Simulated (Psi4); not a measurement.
**B3LYP/6-31G(d) (Cartesian functions) run of C3H2N2 (SMILES N#CCC#N)**

What is the energy change on altering one bond length of C3H2N2 at B3LYP/6-31G* (Cartesian functions)? 

The calculation is run with Psi4 1.11.

**The experiment to reproduce.**

From NIST CCCBDB, for the gas: dipole moment 3.73 D.

How close the calculation comes is told below.

**1. The structure to begin with**

The species is C3H2N2 (7 atoms), meant as a singlet with charge 0. As SMILES, `N#CCC#N`. The shape is that of a PBE0-D4/def2-TZVP optimisation.

Bond lengths: N1–C2 1.147 Å, C2–C3 1.458 Å, C3–C4 1.458 Å, C4–N5 1.147 Å, C3–H6 1.094 Å, C3–H7 1.094 Å. Angles: N1–C2–C3 178.6°, C2–C3–C4 112.8°, C3–C4–N5 178.6°, C2–C3–H6 109.1°, C2–C3–H7 109.1°, C4–C3–H6 109.1°, C4–C3–H7 109.1°, H6–C3–H7 107.4°.

**2. Energy and forces at B3LYP/6-31G(d) (Cartesian functions)**

File c3h2n2.dat:

```
memory 2.2 GB

molecule {
  0 1
  N     -0.585650    -2.221530     0.657900
  C     -0.391150    -1.105540     0.475580
  C     -0.162590     0.319800     0.272420
  C      0.648110     0.600020    -0.906290
  N      1.284310     0.847250    -1.828590
  H      0.334090     0.732850     1.155760
  H     -1.127130     0.827150     0.173200
  units angstrom
  symmetry c1
}

set {
  basis                6-31G*
  puream               false
  e_convergence        1e-09
  d_convergence        1e-08
  scf_type             pk
  dft_radial_points    99
  dft_spherical_points 590
}

result, w = gradient("b3lyp", return_wfn=True)
oeprop(w, "MULLIKEN_CHARGES", "DIPOLE", "WIBERG_LOWDIN_INDICES")
```

The run is started by

```bash
$ psi4 -n 1 c3h2n2.dat c3h2n2.out
```

c3h2n2.out:

```text
[...]
  Running in c1 symmetry.
[...]
  Nuclear repulsion =  125.494772489757111
[...]
  Multiplicity = 1
[...]
  Nalpha       = 17
  Nbeta        = 17
[...]
    Number of basis functions: 79
[...]
   @RKS iter   1:  -224.69002811802721   -4.95333e-01   9.91450e-03 DIIS/ADIIS
[...]
   @RKS iter  12:  -224.97631019918961   -9.09495e-13   8.20886e-10 DIIS
[...]
  @RKS Final Energy:  -224.97631019918961
   => Energetics <=
    Nuclear Repulsion Energy =            125.4947724897571106
    One-Electron Energy =                -550.7179736757933597
    Two-Electron Energy =                 225.0801774457429474
    DFT Exchange-Correlation Energy =     -24.8332864588963176
    Empirical Dispersion Energy =           0.0000000000000000
    VV10 Nonlocal Energy =                  0.0000000000000000
    Total Energy =                       -224.9763101991896121
[...]
  -Total Gradient:
     Atom            X                  Y                   Z
    ------   -----------------  -----------------  -----------------
       1        0.004829181968     0.028337980703    -0.004462179535
       2       -0.003275083962    -0.020147231428     0.002935466093
       3        0.001669885969    -0.003291161470    -0.002799825035
       4        0.011459274096     0.004041002092    -0.016654128783
       5       -0.016139666855    -0.006079801710     0.023418501932
       6       -0.000383185040    -0.001356738882    -0.001963567865
       7        0.001837176910    -0.001499297902    -0.000470228598
[...]
 Multipole Moments:
 ------------------------------------------------------------------------------------
     Multipole            Electronic (a.u.)      Nuclear  (a.u.)        Total (a.u.)
 ------------------------------------------------------------------------------------
 L = 1.  Multiply by 2.5417464519 to convert [e a0] to [Debye]
 Dipole X            :          0.5079223           -1.0318886           -0.5239663
 Dipole Y            :         -0.9992005            2.0298453            1.0306448
 Dipole Z            :         -0.8512653            1.7292235            0.8779582
 Magnitude           :                                                    1.4517506
[...]
  Mulliken Charges: (a.u.)
   Center  Symbol    Alpha    Beta     Spin     Total
       1     N     3.71450  3.71450  0.00000 -0.42900
       2     C     2.81302  2.81302  0.00000  0.37396
       3     C     3.19852  3.19852  0.00000 -0.39705
       4     C     2.81302  2.81302  0.00000  0.37395
       5     N     3.71450  3.71450  0.00000 -0.42901
       6     H     0.37321  0.37321  0.00000  0.25358
       7     H     0.37321  0.37321  0.00000  0.25357
   Total alpha = 17.00000, Total beta = 17.00000, Total charge = -0.00000
  Wiberg Bond Indices using Orthogonal Lowdin Orbitals:
[...]
```

Wall time 20 s (1 thread of Intel Xeon Platinum 8259CL at 2.50GHz (Skylake/Cascade Lake), shared host); peak memory 1.1 GiB.

**3. The distorted shape at the same level**

File job.inp:

```
memory 2200 MB

molecule geom {
  N     -0.991019    -2.361647     1.247282
  C     -0.796519    -1.245657     1.064962
  C     -0.567959     0.179683     0.861802
  C      0.648110     0.600020    -0.906290
  N      1.284310     0.847250    -1.828590
  H     -0.071279     0.592733     1.745142
  H     -1.532499     0.687033     0.762582
  units angstrom
  symmetry c1
}

set basis 6-31G*
set puream false
set e_convergence 1e-09
set d_convergence 1e-08
set scf_type pk
set dft_radial_points 99
set dft_spherical_points 590

gradient('b3lyp')
```

The run is started by

```bash
$ psi4 job.inp job.out -n 1
```

job.out:

```text
[...]
  Running in c1 symmetry.
[...]
  Nuclear repulsion =  113.799789361846280
[...]
  Multiplicity = 1
[...]
  Nalpha       = 17
  Nbeta        = 17
[...]
    Number of basis functions: 79
[...]
   @RKS iter   1:  -224.56699907108052   -8.25915e-01   1.02931e-02 DIIS/ADIIS
[...]
   @RKS iter  13:  -224.87408091552055   -6.73595e-12   3.13231e-09 DIIS
[...]
    Orbital Energies [Eh]
    ---------------------
    Doubly Occupied:
       1A    -14.382685     2A    -14.351503     3A    -10.346437
       4A    -10.275808     5A    -10.260368     6A     -0.955166
       7A     -0.917111     8A     -0.814454     9A     -0.561480
      10A     -0.516905    11A     -0.473783    12A     -0.402732
      13A     -0.394910    14A     -0.373813    15A     -0.353410
      16A     -0.352078    17A     -0.350704
[...]
  @RKS Final Energy:  -224.87408091552055
   => Energetics <=
    Nuclear Repulsion Energy =            113.7997893618462797
    One-Electron Energy =                -527.4119820941197077
    Two-Electron Energy =                 213.4282237748970772
    DFT Exchange-Correlation Energy =     -24.6901119581441648
    Empirical Dispersion Energy =           0.0000000000000000
    VV10 Nonlocal Energy =                  0.0000000000000000
    Total Energy =                       -224.8740809155205511
[...]
 Multipole Moments:
 ------------------------------------------------------------------------------------
     Multipole            Electronic (a.u.)      Nuclear  (a.u.)        Total (a.u.)
 ------------------------------------------------------------------------------------
 L = 1.  Multiply by 2.5417464519 to convert [e a0] to [Debye]
 Dipole X            :          0.5368431           -1.3314856           -0.7946425
 Dipole Y            :         -1.1549445            1.9262887            0.7713442
 Dipole Z            :         -0.9092022            2.1648194            1.2556172
 Magnitude           :                                                    1.6742172
[...]
  -Total Gradient:
     Atom            X                  Y                   Z
    ------   -----------------  -----------------  -----------------
       1        0.007064634705     0.036356034036    -0.007018393755
       2       -0.017180425951    -0.047536150501     0.020988153929
       3       -0.014721740340     0.004032784096     0.022276755030
       4        0.069976215993     0.024450247036    -0.101714187026
       5       -0.024536450968    -0.009191584792     0.035604591115
       6       -0.013486328847    -0.003852910160     0.012785591790
       7       -0.007112314926    -0.004263547625     0.017071672326
[...]
```

It took 20 s on 1 thread of Intel Xeon Platinum 8259CL at 2.50GHz (Skylake/Cascade Lake), shared host; peak memory 1 GiB.

**4. Results**

At B3LYP/6-31G* (Cartesian functions):

```
                                                         quantity          value
                                        first shape: total energy  -224.97631 Eh
                                       first shape: dipole moment         3.69 D
                                         first shape: HOMO energy       -9.55 eV
                                         first shape: LUMO energy       -0.33 eV
                                       first shape: HOMO–LUMO gap        9.22 eV
                            first shape: largest force on an atom     1.496 eV/Å
                                    distorted shape: total energy  -224.87408 Eh
                                   distorted shape: dipole moment         4.26 D
                                     distorted shape: HOMO energy       -9.54 eV
                                     distorted shape: LUMO energy       -4.06 eV
                                   distorted shape: HOMO–LUMO gap        5.48 eV
                        distorted shape: largest force on an atom     6.472 eV/Å
energy change with the C3–C4 bond stretched from 1.458 to 2.187 Å       2.782 eV
```

What this shows: With the C3–C4 bond stretched from 1.458 to 2.187 Å the energy rises by 2.78 eV (268 kJ/mol). The first shape isn't relaxed at this level, so the change isn't measured from a minimum. The largest force (first shape) is 1.50 eV/Å: the shape isn't a stationary point for this species at this level. Experiment gives 3.73 D for the dipole moment (NIST CCCBDB), so the computed value is 0.04 D (1.1 %) too low.
